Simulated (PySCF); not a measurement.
# P2 (SMILES P#P): NEVPT2(10,8)/STO-6G

What is the vertical ionisation energy of P2 at NEVPT2(10,8)/STO-6G? Input form: a Python script.

Program for the calculation: PySCF 2.14.0.

21 further runs of the same task are left out: 10 that didn't finish, 11 set aside as unsound or not needed.

**The experiment to reproduce.**

NIST CCCBDB quotes, for the gas: vertical ionisation energy 10.62 eV.

How close the calculation comes is told below.

## (1) The system as given

P2: 2 atoms, total charge 0, spin state singlet. As SMILES, `P#P`. Geometry: the measured bond length.

Bond lengths: P1–P2 1.893 Å.

## (2) A single-point energy at NEVPT2(10,8)/STO-6G

Input file start.xyz:

```xyz
2

P      0.000000     0.000000     0.000000
P      0.000000     0.000000     1.893400
```

Input file run.py:

```python
import numpy
from pyscf import gto, scf, mp, mcscf, mrpt

mol = gto.M(
    atom='start.xyz',
    charge=0,
    verbose=3,
    basis='sto-6g',
    max_memory=1860,
)

hf = scf.RHF(mol)
hf.conv_tol = 1e-10
hf.kernel()
if not hf.converged:
    hf = hf.newton().run(hf.mo_coeff, hf.mo_occ)

pt = mp.MP2(scf.addons.convert_to_uhf(hf)).run()
noons, natorbs = mcscf.addons.make_natural_orbitals(pt)
print('natural occupations', numpy.round(noons[:40], 4))
cas = mcscf.CASSCF(hf, 8, 10)
cas.fix_spin_(ss=0.0)
cas.natorb = True
cas.kernel(natorbs)
e_pt2 = mrpt.NEVPT(cas).kernel()
e_final = cas.e_tot + e_pt2
print('E(%s) = %.9f' % ('NEVPT2', e_final))
```

Command:

```bash
$ OMP_NUM_THREADS=1 python run.py
```

The log of the run:

```text
converged SCF energy = -678.997577355454
E(UMP2) = -679.156900010212  E_corr = -0.159322654757473
E(SCS-UMP2) = -679.151527883486  E_corr = -0.153950528031929
natural occupations [2.     2.     2.     2.     1.9999 1.9999 1.9999 1.9999 1.9999 1.9999
 1.9959 1.9912 1.9568 1.8795 1.8795 0.1264 0.1264 0.0446]
CASSCF energy = -679.147078319931
CASCI E = -679.147078319931  E(CI) = -19.4769574437386  S^2 = 0.0000000
Sr    (-1)',   E = -0.00000000000000
Si    (+1)',   E = -0.00025368558678
Sijrs (0)  ,   E = 0.00000000000000
Sijr  (+1) ,   E = -0.00000000000000
Srsi  (-1) ,   E = -0.00000000000000
Srs   (-2) ,   E = 0.00000000000000
Sij   (+2) ,   E = -0.00155997218880
Sir   (0)' ,   E = -0.00000000000000
Nevpt2 Energy = -0.001813657775583
E(NEVPT2) = -679.148891978
```

Run time: 2.3 s. Hardware: 1 thread of Arm Neoverse V1, shared host; peak memory 0.13 GiB.

## (3) The doublet cation

Input file job.py:

```python
import numpy
from pyscf import gto, scf, mp, mcscf, mrpt

system = gto.M(
    atom=[
    ('P', (0.000000, 0.000000, 0.000000)),
    ('P', (0.000000, 0.000000, 1.893400)),
],
    spin=1,
    basis='sto-6g',
    charge=1,
    verbose=3,
    max_memory=1860,
)

myscf = scf.ROHF(system)
myscf.conv_tol = 1e-10
myscf.kernel()
if not myscf.converged:
    myscf = myscf.newton().run(myscf.mo_coeff, myscf.mo_occ)

pt = mp.MP2(scf.addons.convert_to_uhf(myscf)).run()
noons, natorbs = mcscf.addons.make_natural_orbitals(pt)
print('natural occupations', numpy.round(noons[:40], 4))
cas = mcscf.CASSCF(myscf, 8, 9)
cas.fix_spin_(ss=0.75)
cas.natorb = True
cas.kernel(natorbs)
e_pt2 = mrpt.NEVPT(cas).kernel()
e_final = cas.e_tot + e_pt2
print('E = %.10f Eh' % e_final)
```

Command:

```bash
$ OMP_NUM_THREADS=1 python job.py
```

The log of the run:

```text
converged SCF energy = -678.787386722325
E(UMP2) = -678.896324698273  E_corr = -0.108937975948337
E(SCS-UMP2) = -678.893395169811  E_corr = -0.106008447485907
natural occupations [2.     2.     2.     2.     1.9999 1.9999 1.9999 1.9999 1.9999 1.9999
 1.9934 1.9872 1.9618 1.9055 0.967  0.1006 0.0465 0.0385]
CASSCF energy = -678.904861194100
CASCI E = -678.904861194100  E(CI) = -19.2228315150654  S^2 = 0.7500000
Sr    (-1)',   E = -0.00000000000000
Si    (+1)',   E = -0.00034316510845
Sijrs (0)  ,   E = 0.00000000000000
Sijr  (+1) ,   E = -0.00000000000000
Srsi  (-1) ,   E = -0.00000000000000
Srs   (-2) ,   E = 0.00000000000000
Sij   (+2) ,   E = -0.00201593494169
Sir   (0)' ,   E = -0.00000000000000
Nevpt2 Energy = -0.002359100050139
E = -678.9072202941 Eh
```

Wall time 2.3 s (1 thread of Arm Neoverse V1, shared host); peak memory 0.13 GiB.

## (4) What came out

Level: NEVPT2(10,8)/STO-6G.

| quantity | value |
| --- | --- |
| singlet P2: total energy | -679.14889 Eh |
| singlet P2: dipole moment (Hartree–Fock density) | 0.00 D |
| singlet P2: HOMO energy (Hartree–Fock orbitals) | -5.77 eV |
| singlet P2: LUMO energy (Hartree–Fock orbitals) | 6.33 eV |
| singlet P2: HOMO–LUMO gap (Hartree–Fock orbitals) | 12.10 eV |
| doublet cation: total energy | -678.90722 Eh |
| vertical ionisation energy (to the doublet cation) | 6.576 eV |

In words: The vertical ionisation energy comes to 6.58 eV (152 kcal/mol). The measured vertical value is 10.62 eV (NIST CCCBDB): this level is 4.04 eV (38 %) too low. In a minimal basis such a difference can be off by several eV, whatever the method.
